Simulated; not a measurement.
## Property card for BaTiO₃

BaTiO₃:
```yaml
crystal:
  lattice:
    - [4.01933, 0.00000, 0.00000]
    - [0.00000, 4.01933, 0.00000]
    - [0.00000, 0.00000, 4.01933]
  atoms:
    - { symbol: Ba, position: [0.50000, 0.50000, 0.50000] }
    - { symbol: Ti, position: [0.00000, 0.00000, 0.00000] }
    - { symbol: O, position: [0.00000, 0.50000, 0.00000] }
    - { symbol: O, position: [0.50000, 0.00000, 0.00000] }
    - { symbol: O, position: [0.00000, 0.00000, 0.50000] }
```

Space group Pm-3m (No. 221), cubic perovskite; conventional cell a = 4.0193 Å, b = 4.0193 Å, c = 4.0193 Å, α = 90.00°, β = 90.00°, γ = 90.00°.

Method: DFT-PBE with PAW potentials. Geometry: relaxed at this level of theory. Other levels are named where they apply.

Cell and energy:

```json
{
  "volume_per_atom": "12.99 Å³",
  "density": "5.96 g/cm³",
  "Formation energy from the elements (no fitted shifts)": "-3.07 eV/atom"
}
```

Electronic structure:

```json
{
  "band_gap": "1.78 eV (indirect)",
  "valence_band_maximum": "at R",
  "conduction_band_minimum": "at Γ",
  "smallest_direct_gap_on_the_standard_path": "1.90 eV",
  "Electron effective mass, band 1 of 3 at the edge": "7.9 along [100], 0.94 along [110], 0.73 along [111] (mₑ)",
  "Electron effective mass, band 2 of 3 at the edge": "0.42 along [100], 0.69 along [110], 0.56 along [111] (mₑ)",
  "Electron effective mass, band 3 of 3 at the edge": "0.42 along [100], 0.42 along [110], 0.56 along [111] (mₑ)",
  "Electron effective mass with spin–orbit coupling, band 1 of 2 at the edge": "1.2 along [100], 0.80 along [110], 0.66 along [111] (mₑ)",
  "Electron effective mass with spin–orbit coupling, band 2 of 2 at the edge": "0.42 along [100], 0.49 along [110], 0.56 along [111] (mₑ)",
  "HSE06 gap on the PBE cell": "3.15 eV",
  "Gap with spin–orbit coupling": "1.77 eV"
}
```

Mechanics:

```json
{
 "Bulk modulus (Birch–Murnaghan fit)": "163 GPa",
 "Pressure derivative B′": "4.5",
 "Elastic constants (relaxed ions, GPa)": "C11 = 282, C12 = 103, C44 = 119",
 "mechanical_stability": "stable (all eigenvalues of C positive)",
 "hill_bulk_and_shear_moduli": "163 and 106 GPa",
 "Young's modulus": "262 GPa",
 "Poisson's ratio": "0.23",
 "debye_temperature_from_the_elastic_constants": "593 K"
}
```

Dielectric response:

```json
{
 "Electronic dielectric constant ε∞ (DFPT)": "6.71",
 "Born charges (a third of the trace)": "Ba +2.76, Ti +7.39, O -3.38 e"
}
```

Phonons:

```json
{
 "Highest zone-centre frequency (without LO–TO term)": "454 cm⁻¹",
 "zone_centre_stability": "unstable, softest mode 244i cm⁻¹",
 "dynamical_stability_on_the_path": "unstable, down to 246i cm⁻¹"
}
```

Charges:

```json
{
 "bader_charges": "Ba +1.54, Ti +2.22, O -1.25 e"
}
```

Measured values beside these (the calculation is for a static lattice, so differences also hold thermal and zero-point effects unless the basis says static lattice):

```tsv
quantity	measured	PBE	basis and source
gap (eV)	3.20	1.78 (1.77 with spin–orbit coupling); HSE06 3.15	temperature not stated; as given in Yu-ichiro Matsushita, Kazuma Nakamura, Atsushi Oshiyama, Physical Review B (2011), arXiv:1104.2769
a (Å)	4.001	4.019	high temperature; as given in Yubo Zhang, Jianwei Sun, John P. Perdew et al., Physical review. B. (2017), arXiv:1702.04817
B₀ (GPa)	162	163	temperature not stated; as given in Yu-ichiro Matsushita, Kazuma Nakamura, Atsushi Oshiyama, Physical Review B (2011), arXiv:1104.2769
ε∞	5.40	6.71	temperature not stated; as given in arXiv:cond-mat/9706294
```

This is a known high-temperature phase of the composition, computed here at zero pressure and temperature. The cell was relaxed with PBE under the symmetry of its start. The run is not spin-polarised. The references are the lowest solids computed at this level, not always the standard phases (solids in place of the gases). Spin–orbit coupling is left out wherever it is not named.

Potentials: the later of the program's two PAW sets.
